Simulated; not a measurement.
Sn (diamond): measured values beside static-lattice DFT from the program (plane waves, PAW), each functional on its own relaxed cell.

Basis and source of the measured values:
- a, V: static lattice; 0 K; static lattice: zero-point anharmonic expansion removed; as given in Daniel Mejia-Rodriguez, S. B. Trickey, Physical review. B. (2018), arXiv:1807.09216
- gap: temperature not stated; as given in arXiv:1807.05623

| quantity | measured | PBE | r²SCAN | r²SCAN+D4 |
|---|---|---|---|---|
| a (Å) | 6.477 | 6.656 | 6.568 | ? |
| V (Å³/atom) | 33.97 | 36.87 | 35.42 | ? |
| gap (eV) | 0.00 | 0.00 | 0.00 | ? |

Question: What belongs in the gaps?

Answer: 
- a (Å), r²SCAN+D4: 6.545
- V (Å³/atom), r²SCAN+D4: 35.05
- gap (eV), r²SCAN+D4: 0.00

Errors where the measurement is reduced to the static lattice: a: PBE 2.8 %, r²SCAN 1.4 %, r²SCAN+D4 1.1 %; V: PBE 8.5 %, r²SCAN 4.3 %, r²SCAN+D4 3.2 %.

Where the basis is not the static lattice, differences also hold thermal and zero-point effects, which the calculations leave out.

Not the usual ambient phase: Sn, diamond. All cells were relaxed under the symmetry of their starts (and spin orders); stability against distortions was not tested throughout. Spin–orbit coupling is left out wherever it is not named.

Potentials: the earlier of the program's two PAW sets. The files were generated under PBE; for other functionals the program regenerates the frozen cores, and for LDA and PBEsol the local potential too.

The program is a plane-wave DFT code.
